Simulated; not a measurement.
# AlN₂H (triplet): wB97M-V, HSE06, B2PLYP, RPA-PBE over vertical spin and charge gaps and displaced geometries, cc-pVDZ

How well do these functionals follow the top wave-function level for AlN₂H (triplet) over vertical spin and charge gaps and displaced geometries?

Computed with an electronic-structure code, Gaussian basis. Level: cc-pVDZ, all electrons in the functionals, frozen cores in the correlation of double hybrids and RPA.

Plan: wB97M-V, HSE06, B2PLYP, RPA-PBE, at charge 0, triplet; charge 0, singlet; charge 0, quintet; charge 1, doublet; charge 1, quartet; displaced geometry v1; displaced geometry v2 (not every functional at every point).

26 further runs of the same task are left out: 6 for a known fault of the program, 12 that didn't finish, 8 set aside as unsound or not needed.

## Step 1: The geometry

The geometry is a PBE0/def2-TZVP stationary point (not a proven minimum).

4 atoms, charge 0, spin multiplicity 3.

Atoms are counted from 1 here; the program's logs count them from 0.

Bond lengths: Al1–N2 1.879 Å, N2–N3 1.296 Å, N2–H4 1.026 Å. Angles: Al1–N2–N3 128.0°, Al1–N2–H4 118.8°, N3–N2–H4 113.2°.

No dispersion term is added; wB97M-V holds VV10 nonlocal correlation. HSE06 is the plane-wave form.

The geometry shown and the zero of energy belong to the point charge 0, triplet. The yardstick, UCCSDT(Q), and other wave-function levels (R restricted, U unrestricted, valence and pair active spaces) come from earlier runs.

## Step 2: wB97M-V, charge 0, triplet

Contents of in.yaml:

```yaml
crystal:
  periodic: [false, false, false]
  atoms:
    - {symbol: Al, position_ang: [0.000000, -0.079269, 1.203465]}
    - {symbol: N, position_ang: [0.000000, 0.413422, -0.609656]}
    - {symbol: N, position_ang: [0.000000, -0.362251, -1.647435]}
    - {symbol: H, position_ang: [0.000000, 1.410865, -0.850200]}
basis:
  gaussian: {orbitals: cc-pVDZ}
magnetization: {spin_polarized: true, initial_magnetization: 2}
hamiltonian: {xc: {name: wB97M-V}}
output: {orbitals: {seedname: orbitals}}
```

On the command line:

```sh
dft run in.yaml --threads 1 --pin off --events-out ev --progress --plain --max-ram 2393MiB
```

The log of the run, shortened:

```text
Functional definition: wB97M-V
  name "wB97M-V"
  cite "Mardirossian & Head-Gordon, J. Chem. Phys. 144, 214110 (2016) doi:10.1063/1.4952647"
  cite "Becke, J. Chem. Phys. 107, 8554 (1997) doi:10.1063/1.475007"
  cite "Vydrov & Van Voorhis, J. Chem. Phys. 133, 244103 (2010) doi:10.1063/1.3521275"
  # Of w^i u^j: cxij and so on, Table III.
[...]
  gx(w, u) = 1 - cx + cx01*u + cx10*w
  gss(w, u) = css00 + css04*u^4 + css10*w + css20*w^2 + css43*w^4*u^3
  gos(w, u) = cos00 + cos10*w + (cos20 + cos21*u)*w^2 + (cos60 + cos61*u)*w^6
[...]
      + integral(e_c_pw_mod_opposite_spin*gos(b97_w_opposite, b97_u_opposite)) + vv10(b, c)
498 factors; integrals over basis functions are off by at most 1.4e-3 eV
146 factors; integrals over basis functions are off by at most 1.9e-5 eV
[...]
mean field -9589.11460653 eV, -352.3934620545 hartree, gradient 8.4e-5 eV, S^2 2.008520; 0 other end points of the search recorded, 0 dependent functions left out
reference -9589.11463958 eV, -352.3934632693 hartree; 15, 13 occupied and 36, 38 virtual orbitals, 498 factors
Total energy: -9589.11463958 eV, -352.3934632693 hartree
```

Run time: 13 s. Hardware: 1 thread of Intel Xeon at 2.50GHz, shared host.

From the report: ⟨S²⟩ of the determinant 2.009 (pure triplet: 2.00).

## Step 3: wB97M-V, charge 0, singlet

Changes to in.yaml since step 2:

```diff
@@ -9,4 +9,4 @@
   gaussian: {orbitals: cc-pVDZ}
-magnetization: {spin_polarized: true, initial_magnetization: 2}
+magnetization: {spin_polarized: true, initial_magnetization: 0}
 hamiltonian: {xc: {name: wB97M-V}}
-output: {orbitals: {seedname: orbitals}}
+output: {forces: true, orbitals: {seedname: orbitals}}
```

Launched as before.

The log of the run:

```text
Functional definition: wB97M-V
  name "wB97M-V"
  cite "Mardirossian & Head-Gordon, J. Chem. Phys. 144, 214110 (2016) doi:10.1063/1.4952647"
  cite "Becke, J. Chem. Phys. 107, 8554 (1997) doi:10.1063/1.475007"
  cite "Vydrov & Van Voorhis, J. Chem. Phys. 133, 244103 (2010) doi:10.1063/1.3521275"
  # Of w^i u^j: cxij and so on, Table III.
  parameter omega = 0.3/bohr
  parameter cx = 0.15
  parameter cx01 = 1.007
  parameter cx10 = 0.259
  parameter css00 = 0.443
  parameter css04 = -1.437
  parameter css10 = -4.535
  parameter css20 = -3.390
  parameter css43 = 4.278
  parameter cos00 = 1.000
  parameter cos10 = 1.358
  parameter cos20 = 2.924
  parameter cos21 = -8.812
  parameter cos60 = -1.390
  parameter cos61 = 9.142
  parameter b = 6.0
  parameter c = 0.01
  gx(w, u) = 1 - cx + cx01*u + cx10*w
  gss(w, u) = css00 + css04*u^4 + css10*w + css20*w^2 + css43*w^4*u^3
  gos(w, u) = cos00 + cos10*w + (cos20 + cos21*u)*w^2 + (cos60 + cos61*u)*w^6
  exchange = spin_sum(e_x_unif_sr(omega)*gx(b97_w, b97_u_x)) + cx*exact_x_sr(omega) + exact_x_lr(omega)
  correlation = spin_sum(e_c_pw_mod_same_spin*gss(b97_w, b97_u_same))
      + integral(e_c_pw_mod_opposite_spin*gos(b97_w_opposite, b97_u_opposite)) + vv10(b, c)
498 factors; integrals over basis functions are off by at most 1.4e-3 eV
146 factors; integrals over basis functions are off by at most 1.9e-5 eV
mean field evaluation 1: about -9586.6170 eV, gradient 2.0e1 eV
mean field evaluation 2: about -9587.5658 eV, gradient 1.7e1 eV
mean field evaluation 4: about -9588.8868 eV, gradient 1.4e0 eV
mean field evaluation 8: about -9588.9538 eV, gradient 1.8e-2 eV
mean field evaluation 16: about -9588.9538 eV, gradient 2.5e-4 eV
mean field evaluation 32: about -9586.6170 eV, gradient 2.0e1 eV
mean field -9589.00614438 eV, -352.3894761440 hartree, gradient 3.1e-5 eV, S^2 0.440436; 5 other end points of the search recorded, 0 dependent functions left out
the calculation of the forces begins
reference -9589.00617770 eV, -352.3894773686 hartree; 14, 14 occupied and 37, 37 virtual orbitals, 498 factors
Total energy: -9589.00617770 eV, -352.3894773686 hartree
Atom 0 at     0.000000    -0.079269     1.203465 Å, force     0.000000    -0.703569     0.605847 eV/Å
Atom 1 at     0.000000     0.413422    -0.609656 Å, force    -0.000002    -0.398382    -2.009834 eV/Å
Atom 2 at     0.000000    -0.362251    -1.647435 Å, force     0.000000     0.238853     1.597778 eV/Å
Atom 3 at     0.000000     1.410865    -0.850200 Å, force     0.000001     0.863098    -0.193792 eV/Å
Dipole moment:    -0.000000     0.393464     0.502626 e Å
```

Run time: 28 s. Hardware: 1 thread of Intel Xeon at 2.50GHz, shared host.

From the report: ⟨S²⟩ of the determinant 0.440 (pure singlet: 0.00).

From charge 0, triplet: +0.108 eV.

## Step 4: wB97M-V, charge 0, quintet

Changes to in.yaml since step 3:

```diff
@@ -9,4 +9,4 @@
   gaussian: {orbitals: cc-pVDZ}
-magnetization: {spin_polarized: true, initial_magnetization: 0}
+magnetization: {spin_polarized: true, initial_magnetization: 4}
 hamiltonian: {xc: {name: wB97M-V}}
-output: {forces: true, orbitals: {seedname: orbitals}}
+output: {orbitals: {seedname: orbitals}}
```

The command is unchanged.

The log of the run, shortened:

```text
Functional definition: wB97M-V
  name "wB97M-V"
  cite "Mardirossian & Head-Gordon, J. Chem. Phys. 144, 214110 (2016) doi:10.1063/1.4952647"
  cite "Becke, J. Chem. Phys. 107, 8554 (1997) doi:10.1063/1.475007"
  cite "Vydrov & Van Voorhis, J. Chem. Phys. 133, 244103 (2010) doi:10.1063/1.3521275"
  # Of w^i u^j: cxij and so on, Table III.
[...]
  gx(w, u) = 1 - cx + cx01*u + cx10*w
[...]
498 factors; integrals over basis functions are off by at most 1.4e-3 eV
146 factors; integrals over basis functions are off by at most 1.9e-5 eV
[...]
mean field -9586.14375737 eV, -352.2842853617 hartree, gradient 4.8e-5 eV, S^2 6.013906; 1 other end points of the search recorded, 0 dependent functions left out
reference -9586.14379005 eV, -352.2842865628 hartree; 16, 12 occupied and 35, 39 virtual orbitals, 498 factors
Total energy: -9586.14379005 eV, -352.2842865628 hartree
```

Run time: 20 s. Hardware: 1 thread of Intel Xeon at 2.50GHz, shared host.

From the report: ⟨S²⟩ of the determinant 6.014 (pure quintet: 6.00).

From charge 0, triplet: +2.971 eV.

## Step 5: wB97M-V, charge 1, doublet

Changes to in.yaml since step 4:

```diff
@@ -9,4 +9,5 @@
   gaussian: {orbitals: cc-pVDZ}
-magnetization: {spin_polarized: true, initial_magnetization: 4}
+total_charge: 1
+magnetization: {spin_polarized: true, initial_magnetization: 1}
 hamiltonian: {xc: {name: wB97M-V}}
-output: {orbitals: {seedname: orbitals}}
+output: {forces: true, orbitals: {seedname: orbitals}}
```

Same command.

The log of the run:

```text
Functional definition: wB97M-V
  name "wB97M-V"
  cite "Mardirossian & Head-Gordon, J. Chem. Phys. 144, 214110 (2016) doi:10.1063/1.4952647"
  cite "Becke, J. Chem. Phys. 107, 8554 (1997) doi:10.1063/1.475007"
  cite "Vydrov & Van Voorhis, J. Chem. Phys. 133, 244103 (2010) doi:10.1063/1.3521275"
  # Of w^i u^j: cxij and so on, Table III.
  parameter omega = 0.3/bohr
  parameter cx = 0.15
  parameter cx01 = 1.007
  parameter cx10 = 0.259
  parameter css00 = 0.443
  parameter css04 = -1.437
  parameter css10 = -4.535
  parameter css20 = -3.390
  parameter css43 = 4.278
  parameter cos00 = 1.000
  parameter cos10 = 1.358
  parameter cos20 = 2.924
  parameter cos21 = -8.812
  parameter cos60 = -1.390
  parameter cos61 = 9.142
  parameter b = 6.0
  parameter c = 0.01
  gx(w, u) = 1 - cx + cx01*u + cx10*w
  gss(w, u) = css00 + css04*u^4 + css10*w + css20*w^2 + css43*w^4*u^3
  gos(w, u) = cos00 + cos10*w + (cos20 + cos21*u)*w^2 + (cos60 + cos61*u)*w^6
  exchange = spin_sum(e_x_unif_sr(omega)*gx(b97_w, b97_u_x)) + cx*exact_x_sr(omega) + exact_x_lr(omega)
  correlation = spin_sum(e_c_pw_mod_same_spin*gss(b97_w, b97_u_same))
      + integral(e_c_pw_mod_opposite_spin*gos(b97_w_opposite, b97_u_opposite)) + vv10(b, c)
498 factors; integrals over basis functions are off by at most 1.4e-3 eV
146 factors; integrals over basis functions are off by at most 1.9e-5 eV
mean field evaluation 1: about -9553.4296 eV, gradient 5.9e1 eV
mean field evaluation 2: about -9358.5958 eV, gradient 1.4e2 eV
mean field evaluation 4: about -9574.6290 eV, gradient 3.3e1 eV
mean field evaluation 8: about -9580.2863 eV, gradient 5.0e-1 eV
mean field evaluation 16: about -9580.4389 eV, gradient 6.1e-1 eV
mean field evaluation 32: about -9578.2382 eV, gradient 1.4e1 eV
mean field -9581.78133211 eV, -352.1239691904 hartree, gradient 3.9e-5 eV, S^2 0.764867; 3 other end points of the search recorded, 0 dependent functions left out
the calculation of the forces begins
reference -9581.78136503 eV, -352.1239704002 hartree; 14, 13 occupied and 37, 38 virtual orbitals, 498 factors
Total energy: -9581.78136503 eV, -352.1239704002 hartree
Atom 0 at     0.000000    -0.079269     1.203465 Å, force     0.000000    -1.203926     3.891879 eV/Å
Atom 1 at     0.000000     0.413422    -0.609656 Å, force     0.000000    -3.268775    -8.387122 eV/Å
Atom 2 at     0.000000    -0.362251    -1.647435 Å, force     0.000000     3.581506     4.895507 eV/Å
Atom 3 at     0.000000     1.410865    -0.850200 Å, force    -0.000000     0.891195    -0.400263 eV/Å
Dipole moment:     0.000000     0.344658     0.098072 e Å
```

Run time: 23 s. Hardware: 1 thread of Intel Xeon at 2.50GHz, shared host.

From the report: ⟨S²⟩ of the determinant 0.765 (pure doublet: 0.75).

From charge 0, triplet: +7.333 eV.

## Step 6: wB97M-V, charge 1, quartet

Changes to in.yaml since step 5:

```diff
@@ -10,4 +10,4 @@
 total_charge: 1
-magnetization: {spin_polarized: true, initial_magnetization: 1}
+magnetization: {spin_polarized: true, initial_magnetization: 3}
 hamiltonian: {xc: {name: wB97M-V}}
-output: {forces: true, orbitals: {seedname: orbitals}}
+output: {orbitals: {seedname: orbitals}}
```

The command is unchanged.

The log of the run, shortened:

```text
Functional definition: wB97M-V
  name "wB97M-V"
  cite "Mardirossian & Head-Gordon, J. Chem. Phys. 144, 214110 (2016) doi:10.1063/1.4952647"
  cite "Becke, J. Chem. Phys. 107, 8554 (1997) doi:10.1063/1.475007"
  cite "Vydrov & Van Voorhis, J. Chem. Phys. 133, 244103 (2010) doi:10.1063/1.3521275"
  # Of w^i u^j: cxij and so on, Table III.
[...]
  gx(w, u) = 1 - cx + cx01*u + cx10*w
[...]
498 factors; integrals over basis functions are off by at most 1.4e-3 eV
146 factors; integrals over basis functions are off by at most 1.9e-5 eV
[...]
mean field -9579.90982263 eV, -352.0551924854 hartree, gradient 6.9e-5 eV, S^2 3.770619; 1 other end points of the search recorded, 0 dependent functions left out
reference -9579.90985717 eV, -352.0551937549 hartree; 15, 12 occupied and 36, 39 virtual orbitals, 498 factors
Total energy: -9579.90985717 eV, -352.0551937549 hartree
```

It took 13 s on 1 thread of Intel Xeon at 2.50GHz, shared host.

From the report: ⟨S²⟩ of the determinant 3.771 (pure quartet: 3.75).

From charge 0, triplet: +9.205 eV.

## Step 7: wB97M-V, displaced geometry v1

Contents of in.yaml:

```yaml
crystal:
  periodic: [false, false, false]
  atoms:
    - {symbol: Al, position_ang: [-0.010578, -0.085675, 1.220133]}
    - {symbol: N, position_ang: [-0.011411, 0.390874, -0.604141]}
    - {symbol: N, position_ang: [0.036553, -0.325489, -1.684533]}
    - {symbol: H, position_ang: [-0.066224, 1.384813, -0.857496]}
basis:
  gaussian: {orbitals: cc-pVDZ}
magnetization: {spin_polarized: true, initial_magnetization: 2}
hamiltonian: {xc: {name: wB97M-V}}
output: {forces: true, orbitals: {seedname: orbitals}}
```

The command is unchanged.

The log of the run:

```text
Functional definition: wB97M-V
  name "wB97M-V"
  cite "Mardirossian & Head-Gordon, J. Chem. Phys. 144, 214110 (2016) doi:10.1063/1.4952647"
  cite "Becke, J. Chem. Phys. 107, 8554 (1997) doi:10.1063/1.475007"
  cite "Vydrov & Van Voorhis, J. Chem. Phys. 133, 244103 (2010) doi:10.1063/1.3521275"
  # Of w^i u^j: cxij and so on, Table III.
  parameter omega = 0.3/bohr
  parameter cx = 0.15
  parameter cx01 = 1.007
  parameter cx10 = 0.259
  parameter css00 = 0.443
  parameter css04 = -1.437
  parameter css10 = -4.535
  parameter css20 = -3.390
  parameter css43 = 4.278
  parameter cos00 = 1.000
  parameter cos10 = 1.358
  parameter cos20 = 2.924
  parameter cos21 = -8.812
  parameter cos60 = -1.390
  parameter cos61 = 9.142
  parameter b = 6.0
  parameter c = 0.01
  gx(w, u) = 1 - cx + cx01*u + cx10*w
  gss(w, u) = css00 + css04*u^4 + css10*w + css20*w^2 + css43*w^4*u^3
  gos(w, u) = cos00 + cos10*w + (cos20 + cos21*u)*w^2 + (cos60 + cos61*u)*w^6
  exchange = spin_sum(e_x_unif_sr(omega)*gx(b97_w, b97_u_x)) + cx*exact_x_sr(omega) + exact_x_lr(omega)
  correlation = spin_sum(e_c_pw_mod_same_spin*gss(b97_w, b97_u_same))
      + integral(e_c_pw_mod_opposite_spin*gos(b97_w_opposite, b97_u_opposite)) + vv10(b, c)
498 factors; integrals over basis functions are off by at most 1.4e-3 eV
146 factors; integrals over basis functions are off by at most 2.0e-5 eV
mean field evaluation 1: about -9585.2519 eV, gradient 2.4e1 eV
mean field evaluation 2: about -9585.7013 eV, gradient 2.6e1 eV
mean field evaluation 4: about -9589.0257 eV, gradient 9.3e-1 eV
mean field evaluation 8: about -9589.1074 eV, gradient 6.1e-2 eV
mean field evaluation 16: about -9589.1075 eV, gradient 6.4e-4 eV
mean field -9589.10750676 eV, -352.3932011430 hartree, gradient 7.2e-5 eV, S^2 2.008711; 0 other end points of the search recorded, 0 dependent functions left out
the calculation of the forces begins
reference -9589.10753974 eV, -352.3932023548 hartree; 15, 13 occupied and 36, 38 virtual orbitals, 498 factors
Total energy: -9589.10753974 eV, -352.3932023548 hartree
Atom 0 at    -0.010578    -0.085675     1.220133 Å, force     0.005454    -0.128949     0.316584 eV/Å
Atom 1 at    -0.011411     0.390874    -0.604141 Å, force    -0.029921     0.368796     0.116712 eV/Å
Atom 2 at     0.036553    -0.325489    -1.684533 Å, force     0.045308    -0.669501    -0.561762 eV/Å
Atom 3 at    -0.066224     1.384813    -0.857496 Å, force    -0.020840     0.429654     0.128466 eV/Å
Dipole moment:    -0.022913     0.334083     0.313618 e Å
```

It took 13 s on 1 thread of Intel Xeon at 2.50GHz, shared host.

From the report: ⟨S²⟩ of the determinant 2.009 (pure triplet: 2.00).

From charge 0, triplet: +0.007 eV.

## Step 8: wB97M-V, displaced geometry v2

Contents of in.yaml:

```yaml
crystal:
  periodic: [false, false, false]
  atoms:
    - {symbol: Al, position_ang: [0.063402, -0.073921, 1.199322]}
    - {symbol: N, position_ang: [-0.101473, 0.427144, -0.602205]}
    - {symbol: N, position_ang: [-0.024852, -0.380953, -1.648164]}
    - {symbol: H, position_ang: [0.058256, 1.336894, -0.832715]}
basis:
  gaussian: {orbitals: cc-pVDZ}
magnetization: {spin_polarized: true, initial_magnetization: 2}
hamiltonian: {xc: {name: wB97M-V}}
output: {orbitals: {seedname: orbitals}}
```

Launched as before.

The log of the run, shortened:

```text
Functional definition: wB97M-V
  name "wB97M-V"
  cite "Mardirossian & Head-Gordon, J. Chem. Phys. 144, 214110 (2016) doi:10.1063/1.4952647"
  cite "Becke, J. Chem. Phys. 107, 8554 (1997) doi:10.1063/1.475007"
  cite "Vydrov & Van Voorhis, J. Chem. Phys. 133, 244103 (2010) doi:10.1063/1.3521275"
  # Of w^i u^j: cxij and so on, Table III.
[...]
  gx(w, u) = 1 - cx + cx01*u + cx10*w
[...]
498 factors; integrals over basis functions are off by at most 1.2e-3 eV
146 factors; integrals over basis functions are off by at most 1.9e-5 eV
[...]
mean field -9588.93892219 eV, -352.3870057741 hartree, gradient 3.9e-5 eV, S^2 2.007568; 0 other end points of the search recorded, 0 dependent functions left out
reference -9588.93895528 eV, -352.3870069901 hartree; 15, 13 occupied and 36, 38 virtual orbitals, 498 factors
Total energy: -9588.93895528 eV, -352.3870069901 hartree
```

It took 16 s on 1 thread of Intel Xeon at 2.50GHz, shared host.

From the report: ⟨S²⟩ of the determinant 2.008 (pure triplet: 2.00).

From charge 0, triplet: +0.176 eV.

(Continued in part 2 of 3.)
